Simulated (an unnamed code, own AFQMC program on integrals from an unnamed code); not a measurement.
# CH2B (doublet): AFQMC on the coupled-cluster ladder at distance B1–C2 = 1.880 Å, cc-pVDZ, part 2 of 2

unnamed code, Gaussian basis, and an in-house AFQMC program on its integrals; all values are calculated; cc-pVDZ, frozen cores. The steps go on from the part before.

## (10) Phaseless AFQMC, CISD trial on ROHF

It reads the integrals that the CCSD(T) run on this determinant wrote.

Run with:

```sh
> afqmc ham --method phaseless --trial cisd --walkers 60 --populations 1 --least-time 40 --time-step 0.005 --steps-per-block 50 --equilibration-blocks 40 --max-blocks 300 --target-error 0.00072 --factor-cut 1e-05 --start spin_pure --seed 9408 --release-times 0.24,0.51,0.99,1.62,2.4 --release-step 0.03 --release-every 4 --taylor-order 6
```

Log:

```text
orbitals 36  electrons 5 4  factors 276 of 352
reference energy -63.53347537 Eh
CCSD correlation -0.21651407 Eh in 11 cycles, weight of the determinant in the CISD state 0.8669
energy of the start -63.749989 Eh
 block  time / (1/Eh)  mean weight  energy / Eh
     1     0.250  1.0007  -63.747233
     2     0.500  1.0023  -63.748289
     3     0.750  1.0012  -63.750927
     4     1.000  1.0002  -63.754413
     5     1.250  1.0002  -63.755475
     6     1.500  1.0011  -63.752709
     7     1.750  1.0003  -63.755382
     8     2.000  0.9992  -63.756875
     9     2.250  1.0006  -63.753922
    10     2.500  0.9982  -63.756321
    11     2.750  1.0016  -63.756791
    16     4.000  0.9997  -63.756044
    21     5.250  1.0005  -63.764300
    26     6.500  1.0012  -63.762015
    31     7.750  0.9999  -63.770456
    36     9.000  1.0003  -63.756399
    41    10.250  0.9995  -63.758006
    46    11.500  1.0012  -63.754093
    51    12.750  0.9992  -63.756106
    56    14.000  0.9981  -63.750149
    61    15.250  1.0002  -63.757495
    66    16.500  1.0018  -63.754100
    71    17.750  1.0014  -63.758263
    76    19.000  1.0002  -63.760849
    81    20.250  1.0003  -63.752942
    86    21.500  0.9997  -63.767886
    91    22.750  0.9997  -63.766252
    96    24.000  0.9997  -63.762569
   101    25.250  1.0016  -63.760585
   106    26.500  0.9997  -63.751304
   111    27.750  1.0009  -63.756969
   116    29.000  1.0003  -63.754660
   121    30.250  1.0017  -63.757753
   126    31.500  0.9997  -63.752507
   131    32.750  0.9991  -63.754054
   136    34.000  1.0017  -63.762143
   141    35.250  0.9994  -63.756228
   146    36.500  0.9985  -63.757283
   151    37.750  1.0019  -63.757463
   156    39.000  1.0004  -63.750630
   161    40.250  0.9999  -63.758075
   166    41.500  1.0016  -63.752654
   171    42.750  0.9992  -63.755626
   176    44.000  1.0000  -63.751987
   181    45.250  0.9983  -63.751352
   186    46.500  1.0017  -63.757324
   191    47.750  0.9982  -63.756167
   196    49.000  1.0041  -63.761397
blocks merged  error / Eh  count
     1  0.000377  160
     2  0.000479  80
     4  0.000577  40
     8  0.000649  20
    16  0.000744  10
released: time / (1/Eh)  energy / Eh  error  mean overlap
  0.24  -63.756843  0.000539  0.9978
  0.51  -63.756933  0.000550  0.9919
  0.99  -63.757689  0.000643  0.9810
  1.62  -63.758180  0.000850  0.9624
  2.40  -63.758453  0.001110  0.9753
energy -63.756693 +/- 0.000649 Eh
```

Energy -1734.9080 ± 0.0176 eV. Caveats: constraint bias not in the error.

## (11) CCSD(T) on UHF

Contents of in.yaml:

```yaml
crystal:
  periodic: [false, false, false]
  atoms:
    - {symbol: B, position_ang: [0.000000, 0.000000, 1.107825]}
    - {symbol: C, position_ang: [0.000000, 0.000000, -0.772175]}
    - {symbol: H, position_ang: [0.000000, -0.925158, -1.340525]}
    - {symbol: H, position_ang: [0.000000, 0.925158, -1.340525]}
basis:
  gaussian: {orbitals: cc-pVDZ}
magnetization: {spin_polarized: true, initial_magnetization: 1}
correlation: {method: ccsd_t, electrons: outside_noble_gas, hamiltonian_folder: ham}
```

Run with:

```sh
> dft run in.yaml --threads 1 --pin off --events-out ev --progress --plain --max-ram 1382MiB
```

Log (excerpt; [...] marks lines left out):

```text
Functional definition: HF
  name "HF"
  cite "Fock, Z. Phys. 61, 126 (1930) doi:10.1007/BF01340294"
  parent pbe
[...]
352 factors; integrals over basis functions are off by at most 1.2e-3 eV
[...]
mean field -1729.03079919 eV, -63.5407098911 hartree, gradient 1.1e-6 eV, S^2 1.110465; 17 other end points of the search recorded, 0 dependent functions left out
determinant -1729.03079919 eV, -63.5407098911 hartree, with singles and doubles -1734.68214301 eV, -63.7483929457 hartree
determinant -1728.22179009 eV, -63.5109793551 hartree, with singles and doubles -1733.55543890 eV, -63.7069873334 hartree
determinant -1727.97639755 eV, -63.5019613454 hartree, with singles and doubles -1732.88369315 eV, -63.6823011327 hartree
determinant -1727.78165175 eV, -63.4948045695 hartree, with singles and doubles -1733.45119155 eV, -63.7031563142 hartree
[...]
determinant -1727.12905768 eV, -63.4708221797 hartree, with singles and doubles -1733.60657213 eV, -63.7088664449 hartree
determinant -1726.85760251 eV, -63.4608463862 hartree, with singles and doubles -1732.38595470 eV, -63.6640095817 hartree
determinant -1726.35271355 eV, -63.4422920592 hartree, with singles and doubles -1731.83974664 eV, -63.6439368058 hartree
determinant -1728.94365599 eV, -63.5375074375 hartree, with singles and doubles -1734.72802697 eV, -63.7500791501 hartree
2 core orbitals not correlated: weight in the atoms' cores, before any rotation towards them, 1.000 or more for the frozen orbitals, at most 0.000 for the correlated occupied ones
reference -1729.03079919 eV, -63.5407098911 hartree; 5, 4 occupied and 31, 32 virtual orbitals, 352 factors
second order -4.41588915 eV of doubles, -0.00000000 eV of singles
cycle   1  -5.65706268 eV  change   -5.7e-3 eV  update   9.0e-3
[...]
cycle  12  -5.69172073 eV  change    9.1e-7 eV  update   5.2e-6
perturbative correction -0.16587078 eV, -0.0060956388 hartree
Total energy: -1734.88839070 eV, -63.7559724087 hartree
```

Run time: 2.1 s. Hardware: 1 thread of AMD EPYC 9R14 (Zen 4), shared host.

From the report: ⟨S²⟩ of the determinant 1.110 (pure doublet: 0.75); correlation -5.8576 eV; T1 0.089; largest double amplitude 0.11.

This run also writes the integrals to the folder ham.

## (12) CCSDT(Q) on UHF

Changes to in.yaml since step 11:

```diff
@@ -10,2 +10,2 @@
 magnetization: {spin_polarized: true, initial_magnetization: 1}
-correlation: {method: ccsd_t, electrons: outside_noble_gas, hamiltonian_folder: ham}
+correlation: {method: ccsdt_q, electrons: outside_noble_gas}
```

Same command.

Log (excerpt; [...] marks lines left out):

```text
Functional definition: HF
  name "HF"
  cite "Fock, Z. Phys. 61, 126 (1930) doi:10.1007/BF01340294"
  parent pbe
[...]
698 factors; integrals over basis functions are off by at most 1.6e-7 eV
[...]
mean field -1729.03080706 eV, -63.5407101804 hartree, gradient 1.2e-6 eV, S^2 1.110468; 17 other end points of the search recorded, 0 dependent functions left out
determinant -1729.03080706 eV, -63.5407101804 hartree, with singles and doubles -1734.68213775 eV, -63.7483927524 hartree
determinant -1728.22180291 eV, -63.5109798260 hartree, with singles and doubles -1733.55544208 eV, -63.7069874504 hartree
determinant -1727.97640944 eV, -63.5019617825 hartree, with singles and doubles -1732.88369427 eV, -63.6823011736 hartree
determinant -1727.78166417 eV, -63.4948050258 hartree, with singles and doubles -1733.45119372 eV, -63.7031563938 hartree
[...]
determinant -1727.12906963 eV, -63.4708226187 hartree, with singles and doubles -1733.60657552 eV, -63.7088665697 hartree
determinant -1726.85761773 eV, -63.4608469453 hartree, with singles and doubles -1732.38595989 eV, -63.6640097726 hartree
determinant -1726.35272891 eV, -63.4422926236 hartree, with singles and doubles -1731.83974891 eV, -63.6439368892 hartree
determinant -1728.94366237 eV, -63.5375076720 hartree, with singles and doubles -1734.72802378 eV, -63.7500790332 hartree
2 core orbitals not correlated: weight in the atoms' cores, before any rotation towards them, 1.000 or more for the frozen orbitals, at most 0.000 for the correlated occupied ones
reference -1729.03080706 eV, -63.5407101804 hartree; 5, 4 occupied and 31, 32 virtual orbitals, 698 factors
second order -4.41590073 eV of doubles, -0.00000000 eV of singles
cycle   1  -5.07298484 eV  change   -6.6e-1 eV  update   8.4e-2
[...]
cycle  26  -5.89384165 eV  change   -1.2e-7 eV  update   3.2e-7
perturbative correction -0.01164541 eV, -0.0004279610 hartree
Total energy: -1734.93629413 eV, -63.7577328270 hartree
```

It took 12 s on 1 thread of AMD EPYC 9R14 (Zen 4), shared host.

From the report: ⟨S²⟩ of the determinant 1.110 (pure doublet: 0.75); correlation -5.9055 eV; T1 0.092; largest double amplitude 0.12.

## (13) Phaseless AFQMC, CISD trial on UHF

It reads the integrals that the CCSD(T) run on this determinant wrote.

Run with:

```sh
> afqmc ham --method phaseless --trial cisd --walkers 60 --populations 1 --least-time 40 --time-step 0.005 --steps-per-block 50 --equilibration-blocks 40 --max-blocks 300 --target-error 0.00072 --factor-cut 1e-05 --start spin_pure --seed 9408 --release-times 0.24,0.51,0.99,1.62,2.4 --release-step 0.03 --release-every 4 --taylor-order 6
```

Log:

```text
orbitals 36  electrons 5 4  factors 276 of 352
reference energy -63.54070989 Eh
CCSD correlation -0.20916647 Eh in 18 cycles, weight of the determinant in the CISD state 0.7509
energy of the start -63.724652 Eh
 block  time / (1/Eh)  mean weight  energy / Eh
     1     0.250  1.0007  -63.733969
     2     0.500  1.0012  -63.741390
     3     0.750  1.0010  -63.749830
     4     1.000  1.0005  -63.750492
     5     1.250  1.0003  -63.754650
     6     1.500  1.0006  -63.755193
     7     1.750  1.0002  -63.754307
     8     2.000  0.9984  -63.763375
     9     2.250  1.0002  -63.753466
    10     2.500  0.9985  -63.752745
    11     2.750  1.0015  -63.751309
    16     4.000  0.9991  -63.758060
    21     5.250  1.0003  -63.759083
    26     6.500  1.0022  -63.764105
    31     7.750  1.0008  -63.774135
    36     9.000  0.9999  -63.753791
    41    10.250  1.0018  -63.771737
    46    11.500  1.0019  -63.762250
    51    12.750  0.9997  -63.762808
    56    14.000  0.9997  -63.763166
    61    15.250  1.0006  -63.757123
    66    16.500  1.0016  -63.756424
    71    17.750  1.0002  -63.757343
    76    19.000  1.0014  -63.763631
    81    20.250  0.9997  -63.758596
    86    21.500  1.0005  -63.755337
    91    22.750  1.0009  -63.751769
    96    24.000  1.0005  -63.752617
   101    25.250  1.0026  -63.754804
   106    26.500  0.9995  -63.759758
   111    27.750  1.0004  -63.758706
   116    29.000  0.9985  -63.746134
   121    30.250  1.0004  -63.750903
   126    31.500  1.0002  -63.763706
   131    32.750  1.0014  -63.754684
   136    34.000  1.0012  -63.758943
   141    35.250  0.9994  -63.759303
   146    36.500  0.9995  -63.750389
   151    37.750  1.0007  -63.754683
   156    39.000  1.0000  -63.759462
   161    40.250  1.0004  -63.753093
   166    41.500  1.0007  -63.754563
   171    42.750  1.0010  -63.749466
   176    44.000  0.9990  -63.753319
   181    45.250  0.9989  -63.756580
   186    46.500  1.0000  -63.749246
   191    47.750  0.9973  -63.756450
   196    49.000  1.0038  -63.772250
   201    50.250  1.0000  -63.755317
   206    51.500  1.0015  -63.750662
blocks merged  error / Eh  count
     1  0.000470  170
     2  0.000572  85
     4  0.000627  42
     8  0.000715  21
    16  0.000549  10
released: time / (1/Eh)  energy / Eh  error  mean overlap
  0.24  -63.757668  0.001120  0.9894
  0.51  -63.756598  0.000838  0.9991
  0.99  -63.757580  0.000931  1.0065
  1.62  -63.758021  0.000974  1.0076
  2.40  -63.755891  0.001154  1.0475
energy -63.756385 +/- 0.000715 Eh
```

Energy -1734.8996 ± 0.0195 eV. Caveats: constraint bias not in the error.

## (14) All levels side by side

On the ROHF determinant, counted from CCSDT(Q) (a yardstick, not exact):

```csv
level,energy (eV),from CCSDT(Q) (kcal/mol),statistical error (kcal/mol)
HF,-1728.8339,+140.71,
MP2,-1733.6256,+30.21,
CCSD,-1734.7256,+4.84,
CCSD(T),-1734.8927,+0.99,
CCSDT(Q),-1734.9355,0.00,
"Phaseless AFQMC, CISD trial, step 0.005, 60 walkers",-1734.9080,+0.63,0.41
```

On the UHF determinant, counted from CCSDT(Q) (a yardstick, not exact):

```
                                              level  energy (eV)  from CCSDT(Q) (kcal/mol)  statistical error (kcal/mol)
                                                 HF   -1729.0308                   +136.18
                                                MP2   -1733.4467                    +34.35
                                               CCSD   -1734.7225                     +4.93
                                            CCSD(T)   -1734.8884                     +1.10
                                           CCSDT(Q)   -1734.9363                      0.00
Phaseless AFQMC, CISD trial, step 0.005, 60 walkers   -1734.8996                     +0.85                          0.45
```

The functionals' totals stand on their own zeros and serve differences with other points: PBE -1737.189 eV; r2SCAN -1738.769 eV; PBE0 -1737.537 eV; B3LYP -1740.152 eV; wB97M-V -1739.026 eV; B2PLYP -1737.893 eV.

## (15) Summary of results

The summary covers parts 1 to 2.

| quantity | value |
| --- | --- |
| CCSD(T) on ROHF from CCSDT(Q) | +0.99 kcal/mol |
| Phaseless AFQMC, CISD trial on ROHF from CCSDT(Q) | +0.63 ± 0.41 kcal/mol |
| CCSD(T) on UHF from CCSDT(Q) | +1.10 kcal/mol |
| Phaseless AFQMC, CISD trial on UHF from CCSDT(Q) | +0.85 ± 0.45 kcal/mol |

In words: On ROHF the phaseless walk with the CISD trial lies +0.63 kcal/mol from CCSDT(Q), within three error bars. On UHF the phaseless walk with the CISD trial lies +0.85 kcal/mol from CCSDT(Q), within three error bars. Error bars are statistical and leave out the constraint, the time step and what remains of the start.
